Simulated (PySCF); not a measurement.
# N₂O: NMR shifts at several levels of theory

How much do the NMR shifts of N₂O (`N#[N+][O-]`) depend on the level of theory, and what does each level cost?

Programs: PySCF 2.14.0, with density-fitted response routines of our own. Each step states its level of theory. These are calculated values for one molecule in the gas phase, unless marked as measured. Atoms are numbered from 0 throughout.

**What was measured.**

From G. L. Stoychev, PhD thesis, Univ. Bonn 2021 (Stoychev, Auer, Izsak, Neese, JCTC 2018, 14, 619), for the gas: 15N shielding of N1 11.3 ppm; 15N shielding of N0 99.5 ppm; 17O shielding of O2 181 ppm.

The results are compared with them further down.

## Step 1: The starting structure

3 atoms, charge 0, multiplicity 1; geometry from: MMFF94s. The atoms were then displaced at random by about 0.03 Å, so the start is not that level's minimum.

Bonds of the start (Å): N0–N1 1.01, N1–O2 1.38.

## Step 2: Optimising the geometry at PBE0-D3(BJ)/def2-SVP

What the job is given:

```
{"job": {"xc": "PBE0", "basis": "def2-SVP", "d3": "d3bj", "grid": 1, "shake": 0.03, "kind": "geom"}, "charge": 0, "multiplicity": 1}
N     -1.138080     0.026700     0.012540
N     -0.129340     0.089880    -0.006470
O      1.251020     0.096620    -0.025960
```

Command:

```bash
$ OMP_NUM_THREADS=1 python probes_run.py task.json out
```

One launch serves the whole session: the jobs run in the order shown.

Output:

```text
step   0  E = -184.24878247  max force = 0.561131
step   1  E = -184.31308045  max force = 0.152584
step   2  E = -184.32050432  max force = 0.151428
step   3  E = -184.32688857  max force = 0.039003
step   4  E = -184.32733270  max force = 0.002614
step   5  E = -184.32735633  max force = 0.000986
step   6  E = -184.32735842  max force = 0.000210
optimisation converged
```

Run time: 2.8 s. Hardware: 1 thread of Arm Neoverse V1, shared host; peak memory 0.24 GiB.

Along the way:

```csv
step,energy from step 0 (eV),largest force component (eV/Å)
0,0.0000,28.8545
1,-1.7496,7.8462
2,-1.9517,7.7867
3,-2.1254,2.0056
4,-2.1375,0.1344
5,-2.1381,0.0507
6,-2.1382,0.0108
```

Close pairs (by a distance rule), those that changed most:

```
 bond  before (Å)  after (Å)  change (Å)
N1–O2       1.381      1.173      -0.208
N0–N1       1.011      1.126      +0.115
```

The next job starts from the end point, and lists it.

```csv
at the end point,value
point group (found at 0.08 Å tolerance),Cinfv
"rotational constants (GHz, main isotopes)","12.776, 12.776"
dipole moment (D),0.02
```

## Step 3: Shielding tensors: HF/pcSseg-2

What the job is given:

```
{"job": {"kind": "nmr", "xc": "HF", "basis": "pcSseg-2", "pop": false}, "charge": 0, "multiplicity": 1}
N     -1.123990    -0.156504     0.013204
N     -0.020847     0.067918    -0.006374
O      1.128437     0.301786    -0.026719
```

Level: GIAO HF/pcSseg-2 NMR shielding, non-relativistic, gas phase.

Output:

```text
final grid: 33192 points
cycle   1  E = -183.6314449797  dE =  7.885e-01  |g| = 7.938e-01  |ddm| = 1.630e+00
cycle   2  E = -183.6905049494  dE = -5.906e-02  |g| = 5.932e-01  |ddm| = 6.052e-01
cycle   3  E = -183.7481173900  dE = -5.761e-02  |g| = 6.097e-02  |ddm| = 3.128e-01
cycle   4  E = -183.7489284267  dE = -8.110e-04  |g| = 1.778e-02  |ddm| = 5.768e-02
cycle   5  E = -183.7490604371  dE = -1.320e-04  |g| = 9.945e-03  |ddm| = 2.033e-02
cycle   6  E = -183.7490823141  dE = -2.188e-05  |g| = 3.419e-03  |ddm| = 7.209e-03
cycle   7  E = -183.7490884047  dE = -6.091e-06  |g| = 1.204e-03  |ddm| = 4.784e-03
cycle   8  E = -183.7490888977  dE = -4.930e-07  |g| = 1.521e-04  |ddm| = 1.513e-03
cycle   9  E = -183.7490889075  dE = -9.808e-09  |g| = 1.709e-05  |ddm| = 2.261e-04
cycle  10  E = -183.7490889076  dE = -1.083e-10  |g| = 3.887e-06  |ddm| = 2.793e-05
converged SCF energy = -183.7490889076

GIAO shielding tensors (ppm)
atom      isotropic    diamagn.    paramagn.     s11        s22        s33       span
  0 N       71.299     321.624    -250.324    -64.303    -64.301    342.503    406.806
  1 N      -29.181     323.678    -352.859   -218.736   -218.734    349.927    568.663
  2 O      187.304     397.373    -210.069     71.957     71.966    417.989    346.031
```

Run time: 0.8 s. Hardware: 1 thread of Arm Neoverse V1, shared host; peak memory 0.33 GiB.

Shifts follow as δ = σ(reference) − σ, with reference shieldings (ppm) from runs at the same level and on the same kind of geometry: 15N NH3 260.7, 17O H2O 326.3. The references are single molecules in the gas phase, so shifts against H2O, NH3, PH3, H3PO4 or CFCl3 are not on the usual liquid scales and can be off by tens of ppm.

| atoms | environment | σ (ppm) | δ (ppm) | measured |
| --- | --- | --- | --- | --- |
| N1 | nitrogen bonded to N, O | -29.2 | 289.9 | 11.3 (σ) |
| N0 | nitrogen bonded to N | 71.3 | 189.4 | 99.5 (σ) |
| O2 | oxygen bonded to N | 187.3 | 139.0 | 181.0 (σ) |

Measured values: gas; G. L. Stoychev, PhD thesis, Univ. Bonn 2021 (Stoychev, Auer, Izsak, Neese, JCTC 2018, 14, 619). (σ) marks an absolute shielding.

## Step 4: Shielding tensors: LDA/pcSseg-2

What the job is given:

```
{"job": {"kind": "nmr", "xc": "LDA", "basis": "pcSseg-2", "pop": false}, "charge": 0, "multiplicity": 1}
N     -1.123990    -0.156504     0.013204
N     -0.020847     0.067918    -0.006374
O      1.128437     0.301786    -0.026719
```

With the program's defaults for keys left out, this is: GIAO LDA/pcSseg-2 NMR shielding, non-relativistic, gas phase.

Output:

```text
coarse grid: 3216 points
cycle   1  E = -183.2602612627  dE =  6.948e-01  |g| = 7.721e-01  |ddm| = 1.804e+00
cycle   2  E = -182.2855412473  dE =  9.747e-01  |g| = 2.463e+00  |ddm| = 1.353e+00
cycle   3  E = -183.1808106571  dE = -8.953e-01  |g| = 9.378e-01  |ddm| = 1.175e+00
cycle   4  E = -183.3588977707  dE = -1.781e-01  |g| = 1.885e-01  |ddm| = 4.778e-01
cycle   5  E = -183.3647742086  dE = -5.876e-03  |g| = 4.440e-02  |ddm| = 8.122e-02
cycle   6  E = -183.3651526008  dE = -3.784e-04  |g| = 1.352e-02  |ddm| = 2.462e-02
cycle   7  E = -183.3651890081  dE = -3.641e-05  |g| = 1.800e-03  |ddm| = 6.473e-03
cycle   8  E = -183.3651896367  dE = -6.287e-07  |g| = 4.058e-04  |ddm| = 1.158e-03
final grid: 33192 points
cycle   9  E = -183.3647938721  dE = -4.424e-06  |g| = 1.782e-03  |ddm| = 8.707e-03
cycle  10  E = -183.3647819048  dE =  1.197e-05  |g| = 7.934e-03  |ddm| = 4.100e-03
cycle  11  E = -183.3647944487  dE = -1.254e-05  |g| = 5.496e-04  |ddm| = 3.393e-03
cycle  12  E = -183.3647944903  dE = -4.157e-08  |g| = 2.620e-04  |ddm| = 3.546e-04
cycle  13  E = -183.3647945017  dE = -1.138e-08  |g| = 3.525e-05  |ddm| = 1.161e-04
cycle  14  E = -183.3647945019  dE = -2.354e-10  |g| = 5.629e-06  |ddm| = 3.142e-05
converged SCF energy = -183.3647945019

GIAO shielding tensors (ppm)
atom      isotropic    diamagn.    paramagn.     s11        s22        s33       span
  0 N       93.301     321.794    -228.494    -31.890    -31.890    343.681    375.571
  1 N       -0.703     320.531    -321.235   -177.233   -177.233    352.357    529.590
  2 O      188.170     397.735    -209.565     74.226     74.227    416.055    341.829
```

Wall time 2.4 s (1 thread of Arm Neoverse V1, shared host); peak memory 0.33 GiB.

Key values: δ N1 267.4, N0 173.4, O2 146.2 ppm.

## Step 5: NMR shieldings: PBE/pcSseg-2

What the job is given:

```
{"job": {"kind": "nmr", "xc": "PBE", "basis": "pcSseg-2", "pop": false}, "charge": 0, "multiplicity": 1}
N     -1.123990    -0.156504     0.013204
N     -0.020847     0.067918    -0.006374
O      1.128437     0.301786    -0.026719
```

With the program's defaults for keys left out, this is: GIAO PBE/pcSseg-2 NMR shielding, non-relativistic, gas phase.

Output:

```text
coarse grid: 3216 points
cycle   1  E = -184.4634035204  dE =  7.007e-01  |g| = 7.672e-01  |ddm| = 1.471e+00
cycle   2  E = -183.5713638017  dE =  8.920e-01  |g| = 2.369e+00  |ddm| = 1.331e+00
cycle   3  E = -184.3962180076  dE = -8.249e-01  |g| = 8.996e-01  |ddm| = 1.149e+00
cycle   4  E = -184.5605103101  dE = -1.643e-01  |g| = 1.828e-01  |ddm| = 4.631e-01
cycle   5  E = -184.5661933366  dE = -5.683e-03  |g| = 4.080e-02  |ddm| = 8.244e-02
cycle   6  E = -184.5665146518  dE = -3.213e-04  |g| = 1.227e-02  |ddm| = 2.360e-02
cycle   7  E = -184.5665449632  dE = -3.031e-05  |g| = 1.507e-03  |ddm| = 5.951e-03
cycle   8  E = -184.5665453961  dE = -4.328e-07  |g| = 4.213e-04  |ddm| = 1.028e-03
final grid: 33192 points
cycle   9  E = -184.5686128764  dE =  1.467e-05  |g| = 1.542e-02  |ddm| = 1.669e-02
cycle  10  E = -184.5679494819  dE =  6.634e-04  |g| = 6.034e-02  |ddm| = 3.131e-02
cycle  11  E = -184.5686362667  dE = -6.868e-04  |g| = 9.808e-03  |ddm| = 2.764e-02
cycle  12  E = -184.5686547935  dE = -1.853e-05  |g| = 1.014e-03  |ddm| = 4.070e-03
cycle  13  E = -184.5686550016  dE = -2.081e-07  |g| = 1.937e-04  |ddm| = 6.283e-04
cycle  14  E = -184.5686550102  dE = -8.560e-09  |g| = 3.551e-05  |ddm| = 1.382e-04
cycle  15  E = -184.5686550105  dE = -2.793e-10  |g| = 3.339e-06  |ddm| = 1.725e-05
converged SCF energy = -184.5686550105

GIAO shielding tensors (ppm)
atom      isotropic    diamagn.    paramagn.     s11        s22        s33       span
  0 N       96.100     323.175    -227.076    -27.927    -27.926    344.152    372.079
  1 N        2.652     319.954    -317.302   -172.463   -172.462    352.880    525.342
  2 O      183.687     397.325    -213.638     67.264     67.264    416.533    349.269
```

Run time: 3 s. Hardware: 1 thread of Arm Neoverse V1, shared host; peak memory 0.33 GiB.

Key values: δ N1 258.4, N0 164.9, O2 144.2 ppm.

## Step 6: NMR shieldings: BLYP/pcSseg-2

What the job is given:

```
{"job": {"kind": "nmr", "xc": "BLYP", "basis": "pcSseg-2", "pop": false}, "charge": 0, "multiplicity": 1}
N     -1.123990    -0.156504     0.013204
N     -0.020847     0.067918    -0.006374
O      1.128437     0.301786    -0.026719
```

Level: GIAO BLYP/pcSseg-2 NMR shielding, non-relativistic, gas phase.

Output:

```text
coarse grid: 3216 points
cycle   1  E = -184.6187532355  dE =  7.076e-01  |g| = 8.075e-01  |ddm| = 1.463e+00
cycle   2  E = -183.5582899769  dE =  1.060e+00  |g| = 2.558e+00  |ddm| = 1.456e+00
cycle   3  E = -184.5303472068  dE = -9.721e-01  |g| = 9.755e-01  |ddm| = 1.266e+00
cycle   4  E = -184.7240540217  dE = -1.937e-01  |g| = 2.067e-01  |ddm| = 5.111e-01
cycle   5  E = -184.7311454495  dE = -7.091e-03  |g| = 4.943e-02  |ddm| = 9.739e-02
cycle   6  E = -184.7316140395  dE = -4.686e-04  |g| = 1.627e-02  |ddm| = 2.966e-02
cycle   7  E = -184.7316676135  dE = -5.357e-05  |g| = 1.862e-03  |ddm| = 7.807e-03
cycle   8  E = -184.7316682716  dE = -6.581e-07  |g| = 4.196e-04  |ddm| = 1.203e-03
final grid: 33192 points
cycle   9  E = -184.7368952462  dE = -5.227e-06  |g| = 5.375e-03  |ddm| = 9.690e-03
cycle  10  E = -184.7368362733  dE =  5.897e-05  |g| = 1.839e-02  |ddm| = 1.023e-02
cycle  11  E = -184.7368960253  dE = -5.975e-05  |g| = 4.589e-03  |ddm| = 8.966e-03
cycle  12  E = -184.7369001432  dE = -4.118e-06  |g| = 6.305e-04  |ddm| = 2.041e-03
cycle  13  E = -184.7369002082  dE = -6.506e-08  |g| = 1.567e-04  |ddm| = 4.107e-04
cycle  14  E = -184.7369002139  dE = -5.685e-09  |g| = 1.595e-05  |ddm| = 9.669e-05
cycle  15  E = -184.7369002140  dE = -5.718e-11  |g| = 1.702e-06  |ddm| = 9.196e-06
converged SCF energy = -184.7369002140

GIAO shielding tensors (ppm)
atom      isotropic    diamagn.    paramagn.     s11        s22        s33       span
  0 N       92.356     321.588    -229.232    -33.582    -33.581    344.231    377.813
  1 N       -3.669     319.807    -323.476   -181.977   -181.976    352.945    534.922
  2 O      181.778     396.465    -214.687     64.245     64.246    416.843    352.598
```

It took 3 s on 1 thread of Arm Neoverse V1, shared host; peak memory 0.33 GiB.

Key values: δ N1 261.2, N0 165.2, O2 143.4 ppm.

## Step 7: Nuclear shieldings: BP86/pcSseg-2

What the job is given:

```
{"job": {"kind": "nmr", "xc": "BP86", "basis": "pcSseg-2", "pop": false}, "charge": 0, "multiplicity": 1}
N     -1.123990    -0.156504     0.013204
N     -0.020847     0.067918    -0.006374
O      1.128437     0.301786    -0.026719
```

Level: GIAO BP86/pcSseg-2 NMR shielding, non-relativistic, gas phase.

Output:

```text
coarse grid: 3216 points
cycle   1  E = -184.6534158316  dE =  7.037e-01  |g| = 7.766e-01  |ddm| = 1.478e+00
cycle   2  E = -183.7150093920  dE =  9.384e-01  |g| = 2.417e+00  |ddm| = 1.355e+00
cycle   3  E = -184.5812760896  dE = -8.663e-01  |g| = 9.170e-01  |ddm| = 1.169e+00
cycle   4  E = -184.7527562298  dE = -1.715e-01  |g| = 1.893e-01  |ddm| = 4.777e-01
cycle   5  E = -184.7588358791  dE = -6.080e-03  |g| = 4.267e-02  |ddm| = 8.463e-02
cycle   6  E = -184.7591869832  dE = -3.511e-04  |g| = 1.284e-02  |ddm| = 2.513e-02
cycle   7  E = -184.7592203196  dE = -3.334e-05  |g| = 1.482e-03  |ddm| = 6.148e-03
cycle   8  E = -184.7592207381  dE = -4.185e-07  |g| = 3.934e-04  |ddm| = 1.005e-03
final grid: 33192 points
cycle   9  E = -184.7628963458  dE = -9.060e-06  |g| = 6.024e-03  |ddm| = 2.118e-02
cycle  10  E = -184.7628190872  dE =  7.726e-05  |g| = 2.099e-02  |ddm| = 1.072e-02
cycle  11  E = -184.7628975311  dE = -7.844e-05  |g| = 4.817e-03  |ddm| = 9.996e-03
cycle  12  E = -184.7629021997  dE = -4.669e-06  |g| = 5.436e-04  |ddm| = 1.950e-03
cycle  13  E = -184.7629022668  dE = -6.714e-08  |g| = 3.101e-05  |ddm| = 3.154e-04
cycle  14  E = -184.7629022670  dE = -1.647e-10  |g| = 1.162e-05  |ddm| = 1.957e-05
converged SCF energy = -184.7629022670

GIAO shielding tensors (ppm)
atom      isotropic    diamagn.    paramagn.     s11        s22        s33       span
  0 N       95.556     321.604    -226.048    -28.759    -28.759    344.185    372.944
  1 N        2.200     320.703    -318.503   -173.164   -173.163    352.927    526.091
  2 O      182.916     395.926    -213.009     66.057     66.058    416.634    350.576
```

It took 2.9 s on 1 thread of Arm Neoverse V1, shared host; peak memory 0.33 GiB.

In short: δ N1 257.0, N0 163.7, O2 143.2 ppm.

## Step 8: NMR shieldings: OPBE/pcSseg-2

What the job is given:

```
{"job": {"kind": "nmr", "xc": "OPBE", "basis": "pcSseg-2", "pop": false}, "charge": 0, "multiplicity": 1}
N     -1.123990    -0.156504     0.013204
N     -0.020847     0.067918    -0.006374
O      1.128437     0.301786    -0.026719
```

Level: GIAO OPBE/pcSseg-2 NMR shielding, non-relativistic, gas phase.

Output:

```text
coarse grid: 3216 points
cycle   1  E = -184.5803232510  dE =  6.904e-01  |g| = 7.299e-01  |ddm| = 1.457e+00
cycle   2  E = -183.8208411259  dE =  7.595e-01  |g| = 2.179e+00  |ddm| = 1.211e+00
cycle   3  E = -184.5344146887  dE = -7.136e-01  |g| = 8.133e-01  |ddm| = 1.055e+00
cycle   4  E = -184.6700247703  dE = -1.356e-01  |g| = 1.651e-01  |ddm| = 4.180e-01
cycle   5  E = -184.6749304842  dE = -4.906e-03  |g| = 3.254e-02  |ddm| = 7.539e-02
cycle   6  E = -184.6751393652  dE = -2.089e-04  |g| = 8.696e-03  |ddm| = 1.814e-02
cycle   7  E = -184.6751551575  dE = -1.579e-05  |g| = 8.980e-04  |ddm| = 4.569e-03
cycle   8  E = -184.6751552921  dE = -1.346e-07  |g| = 3.701e-04  |ddm| = 6.883e-04
final grid: 33192 points
cycle   9  E = -184.6734210136  dE = -3.465e-05  |g| = 2.263e-02  |ddm| = 6.117e-02
cycle  10  E = -184.6720618354  dE =  1.359e-03  |g| = 8.554e-02  |ddm| = 4.435e-02
cycle  11  E = -184.6734757484  dE = -1.414e-03  |g| = 1.354e-02  |ddm| = 3.971e-02
cycle  12  E = -184.6735120708  dE = -3.632e-05  |g| = 1.390e-03  |ddm| = 5.551e-03
cycle  13  E = -184.6735125026  dE = -4.319e-07  |g| = 1.650e-04  |ddm| = 9.154e-04
cycle  14  E = -184.6735125074  dE = -4.750e-09  |g| = 6.779e-05  |ddm| = 1.483e-04
cycle  15  E = -184.6735125084  dE = -1.004e-09  |g| = 6.723e-06  |ddm| = 3.377e-05
cycle  16  E = -184.6735125084  dE = -8.242e-12  |g| = 4.695e-07  |ddm| = 3.025e-06
converged SCF energy = -184.6735125084

GIAO shielding tensors (ppm)
atom      isotropic    diamagn.    paramagn.     s11        s22        s33       span
  0 N      103.009     328.193    -225.184    -17.606    -17.605    344.239    361.845
  1 N       14.225     320.378    -306.153   -155.125   -155.125    352.924    508.050
  2 O      184.031     400.740    -216.709     67.778     67.778    416.535    348.757
```

It took 3.2 s on 1 thread of Arm Neoverse V1, shared host; peak memory 0.33 GiB.

This run: δ N1 248.6, N0 159.8, O2 145.2 ppm.

## Step 9: NMR shieldings: KT2/pcSseg-2

What the job is given:

```
{"job": {"kind": "nmr", "xc": "KT2", "basis": "pcSseg-2", "pop": false}, "charge": 0, "multiplicity": 1}
N     -1.123990    -0.156504     0.013204
N     -0.020847     0.067918    -0.006374
O      1.128437     0.301786    -0.026719
```

With the program's defaults for keys left out, this is: GIAO KT2/pcSseg-2 NMR shielding, non-relativistic, gas phase.

Output:

```text
coarse grid: 3216 points
cycle   1  E = -187.4402741348  dE =  7.105e-01  |g| = 7.853e-01  |ddm| = 1.729e+00
cycle   2  E = -186.3800643548  dE =  1.060e+00  |g| = 2.483e+00  |ddm| = 1.455e+00
cycle   3  E = -187.3769609356  dE = -9.969e-01  |g| = 8.885e-01  |ddm| = 1.268e+00
cycle   4  E = -187.5423616668  dE = -1.654e-01  |g| = 1.979e-01  |ddm| = 5.005e-01
cycle   5  E = -187.5493685633  dE = -7.007e-03  |g| = 4.120e-02  |ddm| = 1.008e-01
cycle   6  E = -187.5497108402  dE = -3.423e-04  |g| = 1.210e-02  |ddm| = 2.978e-02
cycle   7  E = -187.5497422500  dE = -3.141e-05  |g| = 7.411e-04  |ddm| = 6.913e-03
cycle   8  E = -187.5497423050  dE = -5.500e-08  |g| = 3.796e-04  |ddm| = 6.387e-04
final grid: 33192 points
cycle   9  E = -187.5605600051  dE = -2.121e-04  |g| = 8.517e-03  |ddm| = 1.683e-01
cycle  10  E = -187.5604161865  dE =  1.438e-04  |g| = 2.717e-02  |ddm| = 1.962e-02
cycle  11  E = -187.5605685839  dE = -1.524e-04  |g| = 5.796e-03  |ddm| = 1.443e-02
cycle  12  E = -187.5605749712  dE = -6.387e-06  |g| = 5.092e-04  |ddm| = 3.915e-03
cycle  13  E = -187.5605749624  dE =  8.791e-09  |g| = 5.772e-04  |ddm| = 5.300e-04
cycle  14  E = -187.5605750207  dE = -5.823e-08  |g| = 4.276e-05  |ddm| = 2.738e-04
cycle  15  E = -187.5605750210  dE = -3.365e-10  |g| = 2.245e-06  |ddm| = 3.091e-05
converged SCF energy = -187.5605750210

GIAO shielding tensors (ppm)
atom      isotropic    diamagn.    paramagn.     s11        s22        s33       span
  0 N      102.837     319.768    -216.931    -18.262    -18.261    345.035    363.297
  1 N        9.371     321.965    -312.594   -162.943   -162.942    353.997    516.940
  2 O      181.973     392.086    -210.113     63.951     63.952    418.017    354.066
```

Run time: 3 s. Hardware: 1 thread of Arm Neoverse V1, shared host; peak memory 0.33 GiB.

This run: δ N1 250.7, N0 157.3, O2 142.4 ppm.

## Step 10: NMR shieldings: KT3/pcSseg-2

What the job is given:

```
{"job": {"kind": "nmr", "xc": "KT3", "basis": "pcSseg-2", "pop": false}, "charge": 0, "multiplicity": 1}
N     -1.123990    -0.156504     0.013204
N     -0.020847     0.067918    -0.006374
O      1.128437     0.301786    -0.026719
```

Method: GIAO KT3/pcSseg-2 NMR shielding, non-relativistic, gas phase.

Output:

```text
coarse grid: 3216 points
cycle   1  E = -187.1991891272  dE =  7.056e-01  |g| = 7.791e-01  |ddm| = 1.616e+00
cycle   2  E = -186.1894484403  dE =  1.010e+00  |g| = 2.436e+00  |ddm| = 1.412e+00
cycle   3  E = -187.1380146119  dE = -9.486e-01  |g| = 8.796e-01  |ddm| = 1.243e+00
cycle   4  E = -187.2992901863  dE = -1.613e-01  |g| = 1.963e-01  |ddm| = 4.864e-01
cycle   5  E = -187.3062564938  dE = -6.966e-03  |g| = 4.044e-02  |ddm| = 1.014e-01
cycle   6  E = -187.3065874076  dE = -3.309e-04  |g| = 1.198e-02  |ddm| = 2.778e-02
cycle   7  E = -187.3066182488  dE = -3.084e-05  |g| = 8.363e-04  |ddm| = 6.507e-03
cycle   8  E = -187.3066183453  dE = -9.645e-08  |g| = 3.893e-04  |ddm| = 6.912e-04
final grid: 33192 points
cycle   9  E = -187.3147661274  dE = -2.104e-04  |g| = 9.515e-03  |ddm| = 1.449e-01
cycle  10  E = -187.3146654853  dE =  1.006e-04  |g| = 2.475e-02  |ddm| = 1.434e-02
cycle  11  E = -187.3147631055  dE = -9.762e-05  |g| = 8.944e-03  |ddm| = 1.357e-02
cycle  12  E = -187.3147797643  dE = -1.666e-05  |g| = 2.206e-03  |ddm| = 4.701e-03
cycle  13  E = -187.3147806328  dE = -8.684e-07  |g| = 3.117e-04  |ddm| = 1.403e-03
cycle  14  E = -187.3147806519  dE = -1.917e-08  |g| = 6.899e-05  |ddm| = 2.537e-04
cycle  15  E = -187.3147806530  dE = -1.077e-09  |g| = 4.555e-06  |ddm| = 3.984e-05
cycle  16  E = -187.3147806530  dE = -4.746e-12  |g| = 3.374e-07  |ddm| = 2.109e-06
converged SCF energy = -187.3147806530

GIAO shielding tensors (ppm)
atom      isotropic    diamagn.    paramagn.     s11        s22        s33       span
  0 N      102.841     323.556    -220.714    -18.270    -18.268    345.063    363.333
  1 N       11.330     321.042    -309.712   -159.961   -159.960    353.912    513.873
  2 O      180.034     395.411    -215.377     61.063     61.064    417.975    356.912
```

Run time: 3.2 s. Hardware: 1 thread of Arm Neoverse V1, shared host; peak memory 0.33 GiB.

In short: δ N1 247.4, N0 155.9, O2 143.8 ppm.

## Step 11: NMR shieldings: B97-D/pcSseg-2

What the job is given:

```
{"job": {"kind": "nmr", "xc": "B97-D", "basis": "pcSseg-2", "pop": false}, "charge": 0, "multiplicity": 1}
N     -1.123990    -0.156504     0.013204
N     -0.020847     0.067918    -0.006374
O      1.128437     0.301786    -0.026719
```

Method: GIAO B97-D/pcSseg-2 NMR shielding, non-relativistic, gas phase.

Output:

```text
coarse grid: 3216 points
cycle   1  E = -184.5260218408  dE =  7.049e-01  |g| = 7.932e-01  |ddm| = 1.514e+00
cycle   2  E = -183.4752470592  dE =  1.051e+00  |g| = 2.507e+00  |ddm| = 1.395e+00
cycle   3  E = -184.4498194829  dE = -9.746e-01  |g| = 9.337e-01  |ddm| = 1.228e+00
cycle   4  E = -184.6296494327  dE = -1.798e-01  |g| = 2.016e-01  |ddm| = 4.921e-01
cycle   5  E = -184.6367000231  dE = -7.051e-03  |g| = 4.462e-02  |ddm| = 9.380e-02
cycle   6  E = -184.6370899147  dE = -3.899e-04  |g| = 1.349e-02  |ddm| = 2.548e-02
cycle   7  E = -184.6371279845  dE = -3.807e-05  |g| = 1.185e-03  |ddm| = 6.697e-03
cycle   8  E = -184.6371282335  dE = -2.490e-07  |g| = 3.616e-04  |ddm| = 8.611e-04
final grid: 33192 points
cycle   9  E = -184.6408943486  dE = -2.619e-05  |g| = 1.138e-02  |ddm| = 6.657e-02
cycle  10  E = -184.6404833468  dE =  4.110e-04  |g| = 4.619e-02  |ddm| = 2.584e-02
cycle  11  E = -184.6409162026  dE = -4.329e-04  |g| = 4.920e-03  |ddm| = 2.087e-02
cycle  12  E = -184.6409203447  dE = -4.142e-06  |g| = 1.680e-03  |ddm| = 3.025e-03
cycle  13  E = -184.6409208262  dE = -4.814e-07  |g| = 1.407e-04  |ddm| = 7.775e-04
cycle  14  E = -184.6409208304  dE = -4.254e-09  |g| = 1.134e-05  |ddm| = 7.712e-05
cycle  15  E = -184.6409208304  dE = -1.694e-11  |g| = 2.188e-06  |ddm| = 9.653e-06
converged SCF energy = -184.6409208304

GIAO shielding tensors (ppm)
atom      isotropic    diamagn.    paramagn.     s11        s22        s33       span
  0 N       97.559     323.579    -226.020    -25.759    -25.758    344.194    369.953
  1 N        5.969     321.135    -315.167   -167.456   -167.455    352.817    520.273
  2 O      183.203     398.164    -214.961     66.361     66.361    416.888    350.527
```

It took 3 s on 1 thread of Arm Neoverse V1, shared host; peak memory 0.33 GiB.

This run: δ N1 251.9, N0 160.3, O2 142.0 ppm.

[end of part 1 of 2]
